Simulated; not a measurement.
Molecule: CH$_{3}$S (charge 0, doublet). SMILES: C[S]
Geometry: optimised at B3LYP-D3(BJ)/def2-TZVP.

Wanted: enthalpy of formation at 298 K, in kcal/mol. Terms: six Cartesian d functions in 6-31G* and its kin unless marked 5d; no spin-orbit coupling; no dispersion term unless named; UHF or UKS for open shells; non-relativistic. First-principles rows: single points at B3LYP-D3(BJ) geometries, with unscaled harmonic terms from B3LYP/6-31G* at its own minima, enthalpies of formation by atomisation with measured atoms.

```json
[
 {"species": "C[S] (CH3S)", "coefficient": "+1", "E at HF/6-31G*, Eh": "-437.10125", "E at wB97M-V/def2-TZVPD, Eh": "-438.03242", "H(298 K) - E, kcal/mol": "25.09"},
 {"species": "C atom", "coefficient": "-1", "E at HF/6-31G*, Eh": "-37.68086", "E at wB97M-V/def2-TZVPD, Eh": "-37.84643", "H(298 K) - E, kcal/mol": "-"},
 {"species": "H atom", "coefficient": "-3", "E at HF/6-31G*, Eh": "-0.49823", "E at wB97M-V/def2-TZVPD, Eh": "-0.49411", "H(298 K) - E, kcal/mol": "-"},
 {"species": "S atom", "coefficient": "-1", "E at HF/6-31G*, Eh": "-397.47596", "E at wB97M-V/def2-TZVPD, Eh": "-398.09150", "H(298 K) - E, kcal/mol": "-"}
]
```

The atoms take no thermal term, since their enthalpies of formation at 0 K are used: the result is the sum of coefficient times E, plus the molecule's thermal term, plus number times (enthalpy of formation minus H(298) - H(0)) over the atoms. Measured values of the atoms (G2/97 table in ASE), kcal/mol:

```json
[
 {"atom": "C", "number": "1", "enthalpy of formation of the gas at 0 K": "169.98", "H(298) - H(0) of the element's standard state": "0.25"},
 {"atom": "H", "number": "3", "enthalpy of formation of the gas at 0 K": "51.63", "H(298) - H(0) of the element's standard state": "1.01"},
 {"atom": "S", "number": "1", "enthalpy of formation of the gas at 0 K": "65.66", "H(298) - H(0) of the element's standard state": "1.05"}
]
```

Measured values: G2/97 table in ASE (Curtiss et al.); they hold spin-orbit and core effects, anharmonicity.  Value to compare with, the measured value: 29.8 kcal/mol. 1 Eh = 627.5095 kcal/mol.

Work the quantity out at each level, and compare with the measured value.


- HF/6-31G*: the sum of coefficient times E is -0.44974 Eh, or -282.22 kcal/mol; the thermal terms add 25.09; the atoms' measured terms add 386.20. Result: 129.1 kcal/mol. Its error against the measured value is 99.3 kcal/mol.
- wB97M-V/def2-TZVPD: the sum of coefficient times E is -0.61216 Eh, or -384.14 kcal/mol; the thermal terms add 25.09; the atoms' measured terms add 386.20. Result: 27.2 kcal/mol. Its error against the measured value is -2.6 kcal/mol.
